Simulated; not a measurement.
# AlH₃O (triplet): B2PLYP, PBE-QIDH, RPA-PBE over a scan of the distance Al1–H4 along a hydrogen transfer, cc-pVDZ, part 2 of 3

Gaussian basis; cc-pVDZ, all electrons in the functionals, frozen cores in the correlation of double hybrids and RPA. Earlier steps stand in the parts before.

## Step 11: PBE-QIDH, 1.475 Å

Input file in.yaml:

```yaml
crystal:
  periodic: [false, false, false]
  atoms:
    - {symbol: Al, position_ang: [-1.028730, 0.000000, 0.000000]}
    - {symbol: H, position_ang: [-1.821654, 1.373384, 0.000000]}
    - {symbol: H, position_ang: [-1.821654, -1.373384, 0.000000]}
    - {symbol: H, position_ang: [0.446270, 0.000000, 0.000000]}
    - {symbol: O, position_ang: [1.936270, 0.000000, 0.000000]}
basis:
  gaussian: {orbitals: cc-pVDZ}
magnetization: {spin_polarized: true, initial_magnetization: 2}
hamiltonian: {xc: {name: PBE-QIDH}}
correlation: {electrons: outside_noble_gas}
```

The run is started by

```bash
> dft run in.yaml --threads 1 --pin off --events-out ev --progress --plain --max-ram 2393MiB
```

Output, shortened:

```text
Functional definition: PBE-QIDH
  name "PBE-QIDH"
  cite "Brémond, Sancho-García, Pérez-Jiménez & Adamo, J. Chem. Phys. 141, 031101 (2014) doi:10.1063/1.4890314"
  cite "Perdew, Burke & Ernzerhof, Phys. Rev. Lett. 77, 3865 (1996) doi:10.1103/PhysRevLett.77.3865"
[...]
435 factors; integrals over basis functions are off by at most 1.5e-3 eV
[...]
mean field -8676.62673804 eV, -318.8601513942 hartree, gradient 6.1e-6 eV, S^2 2.012288; 4 other end points of the search recorded, 0 dependent functions left out
6 core orbitals not correlated: weight in the atoms' cores, before any rotation towards them, 1.000 or more for the frozen orbitals, at most 0.000 for the correlated occupied ones
reference -8676.62674947 eV, -318.8601518140 hartree; 7, 5 occupied and 34, 36 virtual orbitals, 435 factors
second order -5.97901835 eV of doubles, -0.00000000 eV of singles
Total energy: -8678.61975558 eV, -318.9333934380 hartree
```

It took 1.6 s on 1 thread of AMD EPYC 9R45, shared host.

From the report: ⟨S²⟩ of the determinant 2.012 (pure triplet: 2.00).

## Step 12: PBE-QIDH, 1.586 Å

Input file in.yaml:

```yaml
crystal:
  periodic: [false, false, false]
  atoms:
    - {symbol: Al, position_ang: [-1.031159, 0.000000, 0.000000]}
    - {symbol: H, position_ang: [-1.824083, 1.373384, 0.000000]}
    - {symbol: H, position_ang: [-1.824083, -1.373384, 0.000000]}
    - {symbol: H, position_ang: [0.554688, 0.000000, 0.000000]}
    - {symbol: O, position_ang: [1.933841, 0.000000, 0.000000]}
basis:
  gaussian: {orbitals: cc-pVDZ}
magnetization: {spin_polarized: true, initial_magnetization: 2}
hamiltonian: {xc: {name: PBE-QIDH}}
correlation: {electrons: outside_noble_gas}
```

The command is unchanged.

Output, shortened:

```text
Functional definition: PBE-QIDH
  name "PBE-QIDH"
  cite "Brémond, Sancho-García, Pérez-Jiménez & Adamo, J. Chem. Phys. 141, 031101 (2014) doi:10.1063/1.4890314"
  cite "Perdew, Burke & Ernzerhof, Phys. Rev. Lett. 77, 3865 (1996) doi:10.1103/PhysRevLett.77.3865"
[...]
439 factors; integrals over basis functions are off by at most 1.3e-3 eV
[...]
mean field -8676.70271121 eV, -318.8629433565 hartree, gradient 7.7e-6 eV, S^2 2.019772; 2 other end points of the search recorded, 0 dependent functions left out
6 core orbitals not correlated: weight in the atoms' cores, before any rotation towards them, 1.000 or more for the frozen orbitals, at most 0.000 for the correlated occupied ones
reference -8676.70272273 eV, -318.8629437800 hartree; 7, 5 occupied and 34, 36 virtual orbitals, 439 factors
second order -6.18849713 eV of doubles, -0.00000000 eV of singles
Total energy: -8678.76555511 eV, -318.9387514717 hartree
```

It took 1.5 s on 1 thread of AMD EPYC 9R45, shared host.

From the report: ⟨S²⟩ of the determinant 2.020 (pure triplet: 2.00).

## Step 13: PBE-QIDH, 1.641 Å

Input file in.yaml:

```yaml
crystal:
  periodic: [false, false, false]
  atoms:
    - {symbol: Al, position_ang: [-1.032367, 0.000000, 0.000000]}
    - {symbol: H, position_ang: [-1.825291, 1.373384, 0.000000]}
    - {symbol: H, position_ang: [-1.825291, -1.373384, 0.000000]}
    - {symbol: H, position_ang: [0.608633, 0.000000, 0.000000]}
    - {symbol: O, position_ang: [1.932633, 0.000000, 0.000000]}
basis:
  gaussian: {orbitals: cc-pVDZ}
magnetization: {spin_polarized: true, initial_magnetization: 2}
hamiltonian: {xc: {name: PBE-QIDH}}
correlation: {electrons: outside_noble_gas}
```

Launched as before.

Output, shortened:

```text
Functional definition: PBE-QIDH
  name "PBE-QIDH"
  cite "Brémond, Sancho-García, Pérez-Jiménez & Adamo, J. Chem. Phys. 141, 031101 (2014) doi:10.1063/1.4890314"
  cite "Perdew, Burke & Ernzerhof, Phys. Rev. Lett. 77, 3865 (1996) doi:10.1103/PhysRevLett.77.3865"
[...]
439 factors; integrals over basis functions are off by at most 1.2e-3 eV
[...]
mean field -8676.72179308 eV, -318.8636446023 hartree, gradient 8.1e-6 eV, S^2 2.023544; 2 other end points of the search recorded, 0 dependent functions left out
6 core orbitals not correlated: weight in the atoms' cores, before any rotation towards them, 1.000 or more for the frozen orbitals, at most 0.000 for the correlated occupied ones
reference -8676.72180470 eV, -318.8636450294 hartree; 7, 5 occupied and 34, 36 virtual orbitals, 439 factors
second order -6.30590333 eV of doubles, -0.00000000 eV of singles
Total energy: -8678.82377247 eV, -318.9408909203 hartree
```

Wall time 1.5 s (1 thread of AMD EPYC 9R45, shared host).

From the report: ⟨S²⟩ of the determinant 2.024 (pure triplet: 2.00).

From 1.586 Å: -0.058 eV.

## Step 14: PBE-QIDH, 1.697 Å

Input file in.yaml:

```yaml
crystal:
  periodic: [false, false, false]
  atoms:
    - {symbol: Al, position_ang: [-1.033594, 0.000000, 0.000000]}
    - {symbol: H, position_ang: [-1.826518, 1.373384, 0.000000]}
    - {symbol: H, position_ang: [-1.826518, -1.373384, 0.000000]}
    - {symbol: H, position_ang: [0.663406, 0.000000, 0.000000]}
    - {symbol: O, position_ang: [1.931406, 0.000000, 0.000000]}
basis:
  gaussian: {orbitals: cc-pVDZ}
magnetization: {spin_polarized: true, initial_magnetization: 2}
hamiltonian: {xc: {name: PBE-QIDH}}
correlation: {electrons: outside_noble_gas}
```

Same command.

Output, shortened:

```text
Functional definition: PBE-QIDH
  name "PBE-QIDH"
  cite "Brémond, Sancho-García, Pérez-Jiménez & Adamo, J. Chem. Phys. 141, 031101 (2014) doi:10.1063/1.4890314"
  cite "Perdew, Burke & Ernzerhof, Phys. Rev. Lett. 77, 3865 (1996) doi:10.1103/PhysRevLett.77.3865"
[...]
439 factors; integrals over basis functions are off by at most 1.0e-3 eV
[...]
mean field -8676.75665490 eV, -318.8649257507 hartree, gradient 3.5e-6 eV, S^2 2.025637; 2 other end points of the search recorded, 0 dependent functions left out
6 core orbitals not correlated: weight in the atoms' cores, before any rotation towards them, 1.000 or more for the frozen orbitals, at most 0.000 for the correlated occupied ones
reference -8676.75666667 eV, -318.8649261832 hartree; 7, 5 occupied and 34, 36 virtual orbitals, 439 factors
second order -6.42087789 eV of doubles, -0.00000000 eV of singles
Total energy: -8678.89695930 eV, -318.9435804866 hartree
```

Run time: 1.5 s. Hardware: 1 thread of AMD EPYC 9R45, shared host.

From the report: ⟨S²⟩ of the determinant 2.026 (pure triplet: 2.00).

From 1.586 Å: -0.131 eV.

## Step 15: PBE-QIDH, 1.753 Å

Input file in.yaml:

```yaml
crystal:
  periodic: [false, false, false]
  atoms:
    - {symbol: Al, position_ang: [-1.034821, 0.000000, 0.000000]}
    - {symbol: H, position_ang: [-1.827745, 1.373384, 0.000000]}
    - {symbol: H, position_ang: [-1.827745, -1.373384, 0.000000]}
    - {symbol: H, position_ang: [0.718179, 0.000000, 0.000000]}
    - {symbol: O, position_ang: [1.930179, 0.000000, 0.000000]}
basis:
  gaussian: {orbitals: cc-pVDZ}
magnetization: {spin_polarized: true, initial_magnetization: 2}
hamiltonian: {xc: {name: PBE-QIDH}}
correlation: {electrons: outside_noble_gas}
```

The command is unchanged.

Output, shortened:

```text
Functional definition: PBE-QIDH
  name "PBE-QIDH"
  cite "Brémond, Sancho-García, Pérez-Jiménez & Adamo, J. Chem. Phys. 141, 031101 (2014) doi:10.1063/1.4890314"
  cite "Perdew, Burke & Ernzerhof, Phys. Rev. Lett. 77, 3865 (1996) doi:10.1103/PhysRevLett.77.3865"
[...]
438 factors; integrals over basis functions are off by at most 1.9e-3 eV
[...]
mean field -8676.82219456 eV, -318.8673342888 hartree, gradient 3.0e-6 eV, S^2 2.024734; 2 other end points of the search recorded, 0 dependent functions left out
6 core orbitals not correlated: weight in the atoms' cores, before any rotation towards them, 1.000 or more for the frozen orbitals, at most 0.000 for the correlated occupied ones
reference -8676.82220651 eV, -318.8673347279 hartree; 7, 5 occupied and 34, 36 virtual orbitals, 438 factors
second order -6.51470834 eV of doubles, -0.00000000 eV of singles
Total energy: -8678.99377596 eV, -318.9471384332 hartree
```

It took 1.5 s on 1 thread of AMD EPYC 9R45, shared host.

From the report: ⟨S²⟩ of the determinant 2.025 (pure triplet: 2.00).

From 1.586 Å: -0.228 eV.

## Step 16: PBE-QIDH, 1.808 Å

Input file in.yaml:

```yaml
crystal:
  periodic: [false, false, false]
  atoms:
    - {symbol: Al, position_ang: [-1.036026, 0.000000, 0.000000]}
    - {symbol: H, position_ang: [-1.828950, 1.373384, 0.000000]}
    - {symbol: H, position_ang: [-1.828950, -1.373384, 0.000000]}
    - {symbol: H, position_ang: [0.771974, 0.000000, 0.000000]}
    - {symbol: O, position_ang: [1.928974, 0.000000, 0.000000]}
basis:
  gaussian: {orbitals: cc-pVDZ}
magnetization: {spin_polarized: true, initial_magnetization: 2}
hamiltonian: {xc: {name: PBE-QIDH}}
correlation: {electrons: outside_noble_gas}
```

The command is unchanged.

Output, shortened:

```text
Functional definition: PBE-QIDH
  name "PBE-QIDH"
  cite "Brémond, Sancho-García, Pérez-Jiménez & Adamo, J. Chem. Phys. 141, 031101 (2014) doi:10.1063/1.4890314"
  cite "Perdew, Burke & Ernzerhof, Phys. Rev. Lett. 77, 3865 (1996) doi:10.1103/PhysRevLett.77.3865"
[...]
437 factors; integrals over basis functions are off by at most 2.0e-3 eV
[...]
mean field -8676.91970692 eV, -318.8709178017 hartree, gradient 4.5e-6 eV, S^2 2.021172; 2 other end points of the search recorded, 0 dependent functions left out
6 core orbitals not correlated: weight in the atoms' cores, before any rotation towards them, 1.000 or more for the frozen orbitals, at most 0.000 for the correlated occupied ones
reference -8676.91971906 eV, -318.8709182479 hartree; 7, 5 occupied and 34, 36 virtual orbitals, 437 factors
second order -6.56969959 eV of doubles, -0.00000000 eV of singles
Total energy: -8679.10961892 eV, -318.9513955835 hartree
```

Wall time 1.5 s (1 thread of AMD EPYC 9R45, shared host).

From the report: ⟨S²⟩ of the determinant 2.021 (pure triplet: 2.00).

From 1.586 Å: -0.344 eV.

## Step 17: PBE-QIDH, 1.864 Å

Input file in.yaml:

```yaml
crystal:
  periodic: [false, false, false]
  atoms:
    - {symbol: Al, position_ang: [-1.037253, 0.000000, 0.000000]}
    - {symbol: H, position_ang: [-1.830177, 1.373384, 0.000000]}
    - {symbol: H, position_ang: [-1.830177, -1.373384, 0.000000]}
    - {symbol: H, position_ang: [0.826747, 0.000000, 0.000000]}
    - {symbol: O, position_ang: [1.927747, 0.000000, 0.000000]}
basis:
  gaussian: {orbitals: cc-pVDZ}
magnetization: {spin_polarized: true, initial_magnetization: 2}
hamiltonian: {xc: {name: PBE-QIDH}}
correlation: {electrons: outside_noble_gas}
```

Launched as before.

Output, shortened:

```text
Functional definition: PBE-QIDH
  name "PBE-QIDH"
  cite "Brémond, Sancho-García, Pérez-Jiménez & Adamo, J. Chem. Phys. 141, 031101 (2014) doi:10.1063/1.4890314"
  cite "Perdew, Burke & Ernzerhof, Phys. Rev. Lett. 77, 3865 (1996) doi:10.1103/PhysRevLett.77.3865"
[...]
437 factors; integrals over basis functions are off by at most 1.9e-3 eV
[...]
mean field -8677.04025767 eV, -318.8753479602 hartree, gradient 2.6e-6 eV, S^2 2.016503; 4 other end points of the search recorded, 0 dependent functions left out
6 core orbitals not correlated: weight in the atoms' cores, before any rotation towards them, 1.000 or more for the frozen orbitals, at most 0.000 for the correlated occupied ones
reference -8677.04026998 eV, -318.8753484125 hartree; 7, 5 occupied and 34, 36 virtual orbitals, 437 factors
second order -6.58014080 eV of doubles, -0.00000000 eV of singles
Total energy: -8679.23365025 eV, -318.9559536507 hartree
```

It took 2.9 s on 1 thread of AMD EPYC 9R45, shared host.

From the report: ⟨S²⟩ of the determinant 2.017 (pure triplet: 2.00).

From 1.586 Å: -0.468 eV.

## Step 18: PBE-QIDH, 1.919 Å

Input file in.yaml:

```yaml
crystal:
  periodic: [false, false, false]
  atoms:
    - {symbol: Al, position_ang: [-1.038458, 0.000000, 0.000000]}
    - {symbol: H, position_ang: [-1.831382, 1.373384, 0.000000]}
    - {symbol: H, position_ang: [-1.831382, -1.373384, 0.000000]}
    - {symbol: H, position_ang: [0.880542, 0.000000, 0.000000]}
    - {symbol: O, position_ang: [1.926542, 0.000000, 0.000000]}
basis:
  gaussian: {orbitals: cc-pVDZ}
magnetization: {spin_polarized: true, initial_magnetization: 2}
hamiltonian: {xc: {name: PBE-QIDH}}
correlation: {electrons: outside_noble_gas}
```

Launched as before.

Output, shortened:

```text
Functional definition: PBE-QIDH
  name "PBE-QIDH"
  cite "Brémond, Sancho-García, Pérez-Jiménez & Adamo, J. Chem. Phys. 141, 031101 (2014) doi:10.1063/1.4890314"
  cite "Perdew, Burke & Ernzerhof, Phys. Rev. Lett. 77, 3865 (1996) doi:10.1103/PhysRevLett.77.3865"
[...]
437 factors; integrals over basis functions are off by at most 1.6e-3 eV
[...]
mean field -8677.15177667 eV, -318.8794462080 hartree, gradient 2.1e-6 eV, S^2 2.012482; 4 other end points of the search recorded, 0 dependent functions left out
6 core orbitals not correlated: weight in the atoms' cores, before any rotation towards them, 1.000 or more for the frozen orbitals, at most 0.000 for the correlated occupied ones
reference -8677.15178911 eV, -318.8794466650 hartree; 7, 5 occupied and 34, 36 virtual orbitals, 437 factors
second order -6.55087103 eV of doubles, -0.00000000 eV of singles
Total energy: -8679.33541278 eV, -318.9596933550 hartree
```

Run time: 2.7 s. Hardware: 1 thread of AMD EPYC 9R45, shared host.

From the report: ⟨S²⟩ of the determinant 2.012 (pure triplet: 2.00).

From 1.586 Å: -0.570 eV.

## Step 19: PBE-QIDH, 1.975 Å

Input file in.yaml:

```yaml
crystal:
  periodic: [false, false, false]
  atoms:
    - {symbol: Al, position_ang: [-1.039685, 0.000000, 0.000000]}
    - {symbol: H, position_ang: [-1.832609, 1.373384, 0.000000]}
    - {symbol: H, position_ang: [-1.832609, -1.373384, 0.000000]}
    - {symbol: H, position_ang: [0.935315, 0.000000, 0.000000]}
    - {symbol: O, position_ang: [1.925315, 0.000000, 0.000000]}
basis:
  gaussian: {orbitals: cc-pVDZ}
magnetization: {spin_polarized: true, initial_magnetization: 2}
hamiltonian: {xc: {name: PBE-QIDH}}
correlation: {electrons: outside_noble_gas}
```

Same command.

Output, shortened:

```text
Functional definition: PBE-QIDH
  name "PBE-QIDH"
  cite "Brémond, Sancho-García, Pérez-Jiménez & Adamo, J. Chem. Phys. 141, 031101 (2014) doi:10.1063/1.4890314"
  cite "Perdew, Burke & Ernzerhof, Phys. Rev. Lett. 77, 3865 (1996) doi:10.1103/PhysRevLett.77.3865"
[...]
437 factors; integrals over basis functions are off by at most 1.4e-3 eV
[...]
mean field -8677.21581296 eV, -318.8817994983 hartree, gradient 4.8e-6 eV, S^2 2.009586; 2 other end points of the search recorded, 0 dependent functions left out
6 core orbitals not correlated: weight in the atoms' cores, before any rotation towards them, 1.000 or more for the frozen orbitals, at most 0.000 for the correlated occupied ones
reference -8677.21582549 eV, -318.8817999586 hartree; 7, 5 occupied and 34, 36 virtual orbitals, 437 factors
second order -6.49333010 eV of doubles, -0.00000000 eV of singles
Total energy: -8679.38026886 eV, -318.9613417852 hartree
```

Run time: 1.7 s. Hardware: 1 thread of AMD EPYC 9R45, shared host.

From the report: ⟨S²⟩ of the determinant 2.010 (pure triplet: 2.00).

From 1.586 Å: -0.615 eV.

## Step 20: RPA-PBE, 1.475 Å

Input file in.yaml:

```yaml
crystal:
  periodic: [false, false, false]
  atoms:
    - {symbol: Al, position_ang: [-1.028730, 0.000000, 0.000000]}
    - {symbol: H, position_ang: [-1.821654, 1.373384, 0.000000]}
    - {symbol: H, position_ang: [-1.821654, -1.373384, 0.000000]}
    - {symbol: H, position_ang: [0.446270, 0.000000, 0.000000]}
    - {symbol: O, position_ang: [1.936270, 0.000000, 0.000000]}
basis:
  gaussian: {orbitals: cc-pVDZ}
magnetization: {spin_polarized: true, initial_magnetization: 2}
hamiltonian: {xc: {name: PBE}}
correlation: {method: rpa, electrons: outside_noble_gas}
```

The command is unchanged.

Output, shortened:

```text
Functional definition: PBE
  name "PBE"
  cite "Perdew, Burke & Ernzerhof, Phys. Rev. Lett. 77, 3865 (1996) doi:10.1103/PhysRevLett.77.3865"
  parent pbe
[...]
435 factors; integrals over basis functions are off by at most 1.5e-3 eV
[...]
mean field -8681.10161750 eV, -319.0246001813 hartree, gradient 3.7e-6 eV, S^2 2.004508; 10 other end points of the search recorded, 0 dependent functions left out
6 core orbitals not correlated: weight in the atoms' cores, before any rotation towards them, 1.000 or more for the frozen orbitals, at most 0.000 for the correlated occupied ones
reference -8662.80895942 eV, -318.3523573959 hartree; 7, 5 occupied and 34, 36 virtual orbitals, 435 factors
Total energy: -8673.98492843 eV, -318.7630666816 hartree
```

It took 3.5 s on 1 thread of AMD EPYC 9R45, shared host.

From the report: ⟨S²⟩ of the determinant 2.005 (pure triplet: 2.00).

(Continued in part 3 of 3.)
